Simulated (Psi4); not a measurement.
# N2O (nitrous oxide): CAM-B3LYP/cc-pVTZ

Aim: the energy change on altering one bond length of N2O (nitrous oxide) at CAM-B3LYP/cc-pVTZ, from 2 runs. The job is set up through a Python script.

The calculation is run with Psi4 1.11.

1 further run of the same task is left out (set aside as unsound or not needed).

**Measured values to compare with.**

NIST CCCBDB quotes, for the gas: dipole moment 0.17 D.

The results are compared with them further down.

**1. The molecule**

The species is N2O (3 atoms), meant as a singlet with charge 0. SMILES: `N#[N+][O-]`. The coordinates come from a PBE0-D4/def2-TZVP relaxation.

Bond lengths: N1–N2 1.118 Å, N2–O3 1.174 Å. Angles: N1–N2–O3 180.0°.

**2. Energy and gradient at CAM-B3LYP/cc-pVTZ**

The input, job.py:

```python
import psi4

psi4.set_memory(1600000000)
psi4.set_num_threads(1)
psi4.set_output_file('psi4.out', False)

m = psi4.geometry("""
0 1
N     -0.511700     1.001300    -0.167900
N     -0.008400     0.016500    -0.002800
O      0.520100    -1.017800     0.170700
units angstrom
symmetry c1
""")

psi4.set_options({
    'puream': True,
    'e_convergence': 1e-09,
    'd_convergence': 1e-08,
    'scf_type': 'pk',
    'dft_radial_points': 99,
    'dft_spherical_points': 590,
})

result = psi4.gradient("cam-b3lyp/cc-pVTZ")
print('gradient / Eh bohr^-1')
print(result.np.round(6))
for k, v in sorted(psi4.core.scalar_variables().items()):
    print(f'{k:45s} {v:18.10f}')
```

Run with:

```
python job.py
```

psi4.out:

```text
[...]
  Running in c1 symmetry.
[...]
  Nuclear repulsion =   61.347861729966489
[...]
  Multiplicity = 1
[...]
  Nalpha       = 11
  Nbeta        = 11
[...]
    Number of basis functions: 90
[...]
   @RKS iter   1:  -184.57338645589340   -2.64266e-01   5.84965e-03 DIIS/ADIIS
[...]
   @RKS iter  10:  -184.66437135508789   -1.46940e-11   8.28492e-09 DIIS
[...]
    Orbital Energies [Eh]
    ---------------------
    Doubly Occupied:
       1A    -19.300633     2A    -14.628668     3A    -14.490565
       4A     -1.339933     5A     -1.178609     6A     -0.678639
       7A     -0.649502     8A     -0.649502     9A     -0.552779
      10A     -0.409806    11A     -0.409806
[...]
  @RKS Final Energy:  -184.66437135508789
   => Energetics <=
    Nuclear Repulsion Energy =             61.3478617299664890
    One-Electron Energy =                -372.1544336288950490
    Two-Electron Energy =                 142.5805028098837397
    DFT Exchange-Correlation Energy =     -16.4383022660430882
    Empirical Dispersion Energy =           0.0000000000000000
    VV10 Nonlocal Energy =                  0.0000000000000000
    Total Energy =                       -184.6643713550878942
[...]
 Multipole Moments:
 ------------------------------------------------------------------------------------
     Multipole            Electronic (a.u.)      Nuclear  (a.u.)        Total (a.u.)
 ------------------------------------------------------------------------------------
 L = 1.  Multiply by 2.5417464519 to convert [e a0] to [Debye]
 Dipole X            :          0.0000255           -0.0000005            0.0000251
 Dipole Y            :          0.0000313           -0.0000006            0.0000308
 Dipole Z            :          0.0406109           -0.0089621            0.0316488
 Magnitude           :                                                    0.0316488
[...]
  -Total Gradient:
     Atom            X                  Y                   Z
    ------   -----------------  -----------------  -----------------
       1       -0.000006014680    -0.000007375666     0.009983191559
       2        0.000011300280     0.000013857278    -0.015915289109
       3       -0.000005284888    -0.000006480738     0.005932711689
[...]
```

The script printed:

```text
gradient / Eh bohr^-1
[[-6.0000e-06 -7.0000e-06  9.9830e-03]
 [ 1.1000e-05  1.4000e-05 -1.5915e-02]
 [-5.0000e-06 -6.0000e-06  5.9330e-03]]
CURRENT ENERGY                                   -184.6643713551
CURRENT REFERENCE ENERGY                         -184.6643713551
DD SOLVATION ENERGY                                 0.0000000000
DFT FUNCTIONAL TOTAL ENERGY                      -184.6643713551
DFT TOTAL ENERGY                                 -184.6643713551
DFT VV10 ENERGY                                     0.0000000000
DFT XC ENERGY                                     -16.4383022660
GRID ELECTRONS ALPHA                               11.0000000102
GRID ELECTRONS BETA                                11.0000000102
GRID ELECTRONS TOTAL                               22.0000000203
NUCLEAR REPULSION ENERGY                           61.3478617300
ONE-ELECTRON ENERGY                              -372.1544336289
PCM POLARIZATION ENERGY                             0.0000000000
PE ENERGY                                           0.0000000000
SCF ITERATION ENERGY                             -184.6643713551
SCF ITERATIONS                                     10.0000000000
SCF TOTAL ENERGY                                 -184.6643713551
TWO-ELECTRON ENERGY                               142.5805028099
XC GRID RADIAL POINTS                              99.0000000000
XC GRID SPHERICAL POINTS                          590.0000000000
XC GRID TOTAL POINTS                           164725.0000000000
```

It took 69 s on 1 thread of Intel Xeon at 2.50GHz (Skylake/Cascade Lake), shared host; peak memory 0.8 GiB.

**3. The distorted shape: a single-point energy at CAM-B3LYP/cc-pVTZ**

The input, n2o.xyz:

```xyz
3
N2O
N     -1.145919     2.242498    -0.376106
N     -0.642619     1.257698    -0.211006
O      0.520100    -1.017800     0.170700
```

The input, n2o.py:

```python
import psi4

psi4.set_memory('1600 MB')
psi4.set_num_threads(1)
psi4.core.set_output_file('output.dat', False)

with open('n2o.xyz') as f:
    atoms = ''.join(f.readlines()[2:])
geom = psi4.geometry('0 1\n' + atoms + 'symmetry c1\nno_reorient\nno_com')

options = {'puream': True, 'e_convergence': 1e-09, 'd_convergence': 1e-08, 'scf_type': 'pk', 'dft_radial_points': 99, 'dft_spherical_points': 590}
psi4.set_options(options)

E, wfn = psi4.energy('cam-b3lyp/cc-pVTZ', return_wfn=True)
psi4.oeprop(wfn, 'MULLIKEN_CHARGES', 'MAYER_INDICES', 'QUADRUPOLE', title='CAM-B3LYP')
print(f'cam-b3lyp/cc-pVTZ energy: {E:.10f} Eh')
```

Run with:

```
python n2o.py
```

output.dat:

```text
[...]
  Running in c1 symmetry.
[...]
  Nuclear repulsion =   42.663102517428712
[...]
  Multiplicity = 1
[...]
  Nalpha       = 11
  Nbeta        = 11
[...]
    Number of basis functions: 90
[...]
   @RKS iter   1:  -184.46202487007690   -1.10453e+00   3.02544e-03 DIIS/ADIIS
[...]
   @RKS iter  10:  -184.49598599252195   -8.38440e-12   7.05988e-09 DIIS
[...]
    Orbital Energies [Eh]
    ---------------------
    Doubly Occupied:
       1A    -19.334554     2A    -14.524321     3A    -14.520674
       4A     -1.214933     5A     -1.014078     6A     -0.652465
       7A     -0.547287     8A     -0.547287     9A     -0.524051
      10A     -0.425764    11A     -0.425764
[...]
  @RKS Final Energy:  -184.49598599252195
   => Energetics <=
    Nuclear Repulsion Energy =             42.6631025174287117
    One-Electron Energy =                -335.6854313346089498
    Two-Electron Energy =                 124.7697683337250254
    DFT Exchange-Correlation Energy =     -16.2434255090667534
    Empirical Dispersion Energy =           0.0000000000000000
    VV10 Nonlocal Energy =                  0.0000000000000000
    Total Energy =                       -184.4959859925219234
[...]
 Multipole Moments:
 ------------------------------------------------------------------------------------
     Multipole            Electronic (a.u.)      Nuclear  (a.u.)        Total (a.u.)
 ------------------------------------------------------------------------------------
 L = 1.  Multiply by 2.5417464519 to convert [e a0] to [Debye]
 Dipole X            :         15.6891508          -15.7961564           -0.1070056
 Dipole Y            :        -30.7045685           30.9139768            0.2094083
 Dipole Z            :          5.1506324           -5.1857562           -0.0351238
 Magnitude           :                                                    0.2377724
 L = 2.  Multiply by 1.3450342976 to convert [e a0^2] to [Debye ang]
 Quadrupole XX       :        -62.6149291           50.8757422          -11.7391869
 Quadrupole XY       :         99.1575263          -99.5629091           -0.4053828
[...]
  Mulliken Charges: (a.u.)
   Center  Symbol    Alpha    Beta     Spin     Total
       1     N     3.48581  3.48581  0.00000  0.02837
       2     N     3.49682  3.49682  0.00000  0.00637
       3     O     4.01737  4.01737  0.00000 -0.03474
   Total alpha = 11.00000, Total beta = 11.00000, Total charge =  0.00000
  Mayer Bond Indices:
[...]
```

The script printed:

```text
cam-b3lyp/cc-pVTZ energy: -184.4959859925 Eh
```

It took 28 s on 1 thread of Intel Xeon at 2.50GHz (Skylake/Cascade Lake), shared host; peak memory 0.74 GiB.

**4. What came out**

Level: CAM-B3LYP/cc-pVTZ.

```
                                                         quantity          value
                                        first shape: total energy  -184.66437 Eh
                                       first shape: dipole moment         0.08 D
                                         first shape: HOMO energy      -11.15 eV
                                         first shape: LUMO energy        1.10 eV
                                       first shape: HOMO–LUMO gap       12.25 eV
                            first shape: largest force on an atom     0.818 eV/Å
                                    distorted shape: total energy  -184.49599 Eh
                                   distorted shape: dipole moment         0.60 D
                                     distorted shape: HOMO energy      -11.59 eV
                                     distorted shape: LUMO energy       -5.46 eV
                                   distorted shape: HOMO–LUMO gap        6.13 eV
energy change with the N2–O3 bond stretched from 1.174 to 2.584 Å       4.582 eV
```

With the N2–O3 bond stretched from 1.174 to 2.584 Å the energy rises by 4.58 eV (106 kcal/mol). The first shape isn't relaxed at this level, so the change isn't measured from a minimum. A restricted reference can't describe the breaking bond well at this length. The largest force (first shape) is 0.82 eV/Å: the shape isn't a stationary point for this species at this level. The measured dipole moment is 0.17 D (NIST CCCBDB); the computed value is 0.09 D (53 %) too low.
